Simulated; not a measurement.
EuS:
```
EuS
1.0
    0.00000     2.86237     2.86237
    2.86237     0.00000     2.86237
    2.86237     2.86237     0.00000
Eu S
1 1
Direct
  0.00000   0.00000   0.00000
  0.50000   0.50000   0.50000
```
Starting moments (μB, in the order of the atoms Eu S): 7.0 -0.1.

Relaxed with PBEsol. Special points in fractions of this cell's reciprocal vectors: Γ (0.000, 0.000, 0.000); X (0.500, 0.000, 0.500); U (0.625, 0.250, 0.625); K (0.375, 0.375, 0.750); L (0.500, 0.500, 0.500); W (0.500, 0.250, 0.750).

**Question.** List the band energies nearest the Fermi level at these points for the unnamed program at the PBEsol level (PAW).

**Answer.** In eV from the Fermi level; about four levels below and three above (degenerate sets whole), none deeper than 8.9 eV; points with the same levels are listed once.

```tsv
k	below	above
Γ ↑	-0.44 -0.24 -0.24 -0.24	0.21 0.21 0.21
X ↑	-0.31 -0.31 -0.26 0.00 0.00	3.31 3.95 5.24
U ↑	-0.32 -0.31 -0.26 -0.18	0.85 4.10 4.51
L ↑	-0.30 -0.30 -0.25 -0.23	3.32 3.68 4.07 4.07
W ↑	-0.33 -0.33 -0.29 -0.26 -0.22	2.09 2.09 4.04
Γ ↓	-2.48 -2.48 -2.48	1.77 1.77 1.77
X ↓	-3.59 -2.80 -2.80 -0.46	4.09 4.16 4.18
U ↓	-3.99 -3.55 -3.35	1.02 3.71 4.01
L ↓	-5.40 -3.89 -3.89	2.88 3.90 3.90
W ↓	-4.07 -3.44 -3.44	2.22 2.22 4.19 4.19 4.19
```

Space group Fm-3m (rock salt). Symmetry was held in the PBEsol relaxation. The final state is ferromagnetic, chosen from 3 collinear starts compared on coarse meshes (ties went to the first, and starts can fall back to one state), not a proven ground state. Caveat: open 4f shells can settle in a state that is not the lowest. No Hubbard U is applied. The measured gap is 1.65 eV (compiled measured gap; kind and temperature not stated; temperature not stated; as given in Manish Kothakonda, Aaron D. Kaplan, Eric B. Isaacs et al., ACS Materials Au (2022), arXiv:2208.02841), which this level misses. Scalar-relativistic: spin–orbit coupling is off unless named, which matters more the heavier the elements.

Potentials: the later of the program's two PAW sets.
